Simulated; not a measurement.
InN:
Space group P6₃mc (No. 186); a = b = 3.581 Å, c = 5.788 Å, α = β = 90.00°, γ = 120.00°

| atom | site | symmetry | x | y | z |
|---|---|---|---|---|---|
| In | 2b | 3m. | 0.3333 | 0.6667 | 0.0006 |
| N | 2b | 3m. | 0.3333 | 0.6667 | 0.3794 |

Relaxed with PBE.

Problem. Which orbitals make up the states near the Fermi level in PBE in a plane-wave PAW code?

Solution. Within 0.5 eV of the Fermi level: N 2p 91 %. Projections are on Löwdin-orthogonalised atomic valence shells; empty p or d shells of many metals are not among them.

Problem. Tabulate the density of states.

Solution. States/eV per cell of 4 atoms, in 0.25 eV bins, energy from the Fermi level.

| E (eV) | total | N 2p | In 5p | In 5s |
|---|---|---|---|---|
| -7.85 | 0.00 | 0.00 | 0.00 | 0.00 |
| -7.60 | 0.00 | 0.00 | 0.00 | 0.00 |
| -7.35 | 0.00 | 0.00 | 0.00 | 0.00 |
| -7.10 | 0.00 | 0.00 | 0.00 | 0.00 |
| -6.85 | 0.00 | 0.00 | 0.00 | 0.00 |
| -6.60 | 0.00 | 0.00 | 0.00 | 0.00 |
| -6.35 | 0.00 | 0.00 | 0.00 | 0.00 |
| -6.10 | 0.00 | 0.00 | 0.00 | 0.00 |
| -5.85 | 0.00 | 0.00 | 0.00 | 0.00 |
| -5.60 | 0.03 | 0.02 | 0.01 | 0.01 |
| -5.35 | 0.88 | 0.45 | 0.13 | 0.28 |
| -5.10 | 2.83 | 1.48 | 0.32 | 0.95 |
| -4.85 | 3.86 | 2.05 | 0.33 | 1.32 |
| -4.60 | 2.07 | 1.09 | 0.18 | 0.64 |
| -4.35 | 1.87 | 0.98 | 0.16 | 0.54 |
| -4.10 | 1.11 | 0.56 | 0.13 | 0.26 |
| -3.85 | 0.94 | 0.49 | 0.15 | 0.18 |
| -3.60 | 0.84 | 0.45 | 0.16 | 0.13 |
| -3.35 | 1.51 | 0.90 | 0.34 | 0.16 |
| -3.10 | 1.72 | 1.05 | 0.38 | 0.17 |
| -2.85 | 1.70 | 1.08 | 0.37 | 0.14 |
| -2.60 | 2.03 | 1.35 | 0.44 | 0.13 |
| -2.35 | 2.42 | 1.68 | 0.51 | 0.12 |
| -2.10 | 2.60 | 1.89 | 0.50 | 0.10 |
| -1.85 | 3.00 | 2.26 | 0.53 | 0.09 |
| -1.60 | 3.48 | 2.71 | 0.56 | 0.08 |
| -1.35 | 4.12 | 3.34 | 0.57 | 0.06 |
| -1.10 | 4.52 | 3.79 | 0.54 | 0.04 |
| -0.85 | 2.98 | 2.56 | 0.29 | 0.02 |
| -0.60 | 1.87 | 1.66 | 0.14 | 0.01 |
| -0.35 | 1.21 | 1.10 | 0.06 | 0.00 |
| -0.10 | 0.40 | 0.37 | 0.01 | 0.00 |
| 0.15 | 0.00 | 0.00 | 0.00 | 0.00 |
| 0.40 | 0.02 | 0.01 | 0.00 | 0.00 |
| 0.65 | 0.03 | 0.02 | 0.00 | 0.01 |
| 0.90 | 0.06 | 0.03 | 0.01 | 0.01 |
| 1.15 | 0.09 | 0.04 | 0.01 | 0.02 |
| 1.40 | 0.14 | 0.06 | 0.02 | 0.03 |
| 1.65 | 0.19 | 0.08 | 0.03 | 0.04 |
| 1.90 | 0.25 | 0.10 | 0.05 | 0.05 |
| 2.15 | 0.34 | 0.12 | 0.07 | 0.07 |
| 2.40 | 0.44 | 0.15 | 0.10 | 0.08 |
| 2.65 | 0.64 | 0.19 | 0.17 | 0.14 |
| 2.90 | 0.91 | 0.24 | 0.27 | 0.19 |
| 3.15 | 1.51 | 0.30 | 0.54 | 0.31 |
| 3.40 | 1.39 | 0.29 | 0.48 | 0.30 |
| 3.65 | 1.47 | 0.31 | 0.51 | 0.32 |
| 3.90 | 1.39 | 0.30 | 0.49 | 0.30 |
| 4.15 | 1.40 | 0.30 | 0.50 | 0.31 |
| 4.40 | 1.57 | 0.30 | 0.58 | 0.36 |
| 4.65 | 1.51 | 0.29 | 0.54 | 0.38 |

Space group P6_3mc (wurtzite). The PBE relaxation kept the symmetry of its start. The measured gap is 0.77 eV (E0, Γ; static lattice; as given in arXiv:2302.06325), which this level misses. Scalar-relativistic: spin–orbit coupling is off unless named, which matters more the heavier the elements.

Potentials: the earlier of the program's two PAW sets.
